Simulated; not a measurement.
TiPbO3: computed property card

TiPbO₃:
Space group Pm-3m (No. 221); a = b = c = 3.9666 Å, α = β = γ = 90.00°

```
atom  site  symmetry       x       y       z
----  ----  --------  ------  ------  ------
Ti      1b      m-3m  0.5000  0.5000  0.5000
Pb      1a      m-3m  0.0000  0.0000  0.0000
O       3c    4/mm.m  0.0000  0.5000  0.5000
```

Space group Pm-3m (No. 221), cubic perovskite; conventional cell a = b = c = 3.967 Å, α = β = γ = 90.00°.

Method: PBE (plane waves, PAW). The cell and atoms are relaxed at this level. Other levels are named where they apply.

**Cell and energy**

```
Property                                                      Result
-----------------------------------------------------  -------------
Volume per atom                                             12.48 Å³
Density                                                   8.06 g/cm³
Formation energy from the elements (no fitted shifts)  -2.25 eV/atom
```

**Electronic structure**

```
Property                                                                                                                       Value
-------------------------------------------------------------------------  ---------------------------------------------------------
Band gap                                                                                       1.66 eV (smallest direct gap 1.67 eV)
Valence-band maximum                                                                                                            at X
Conduction-band minimum                                                                                                         at Γ
Electron effective mass, band 1 of 3 at the edge                                              1.0 along [110], 0.76 along [111] (mₑ)
Electron effective mass, band 2 of 3 at the edge                           0.46 along [100], 0.85 along [110], 0.67 along [111] (mₑ)
Electron effective mass, band 3 of 3 at the edge                           0.46 along [100], 0.46 along [110], 0.67 along [111] (mₑ)
Electron effective mass with spin–orbit coupling, band 1 of 2 at the edge   1.4 along [100], 0.93 along [110], 0.73 along [111] (mₑ)
Electron effective mass with spin–orbit coupling, band 2 of 2 at the edge  0.47 along [100], 0.56 along [110], 0.67 along [111] (mₑ)
Hole effective mass                                                                           0.24, 0.77, 0.77 mₑ (principal values)
Hole effective mass with spin–orbit coupling                                                  0.23, 0.76, 0.76 mₑ (principal values)
Gap with spin–orbit coupling                                                                                                 1.62 eV
```

**Mechanics**

```
Quantity                              Value
----------------------------------  -------
Bulk modulus (Birch–Murnaghan fit)  173 GPa
Pressure derivative B′                  4.5
```

Measured values beside these (the calculation is for a static lattice, so differences also hold thermal and zero-point effects unless the basis says static lattice):

| quantity | measured | PBE | basis and source |
|---|---|---|---|
| a (Å) | 3.930 | 3.967 | 0 K or low temperature; 0 K; cubic phase extrapolated to 0 K; as given in D. I. Bilc, R. Orlando, R. Shaltaf et al., Physical Review B (2008), arXiv:0805.0753 |

This is a known high-temperature phase of the composition, computed here at zero pressure and temperature. The cell was relaxed with PBE under the symmetry of its start; whether a distortion lowers the energy is not shown. The run is not spin-polarised. The references are the lowest solids computed at this level, not always the standard phases (solids in place of the gases). Spin–orbit coupling is left out wherever it is not named.

Potentials: the earlier of the program's two PAW sets.
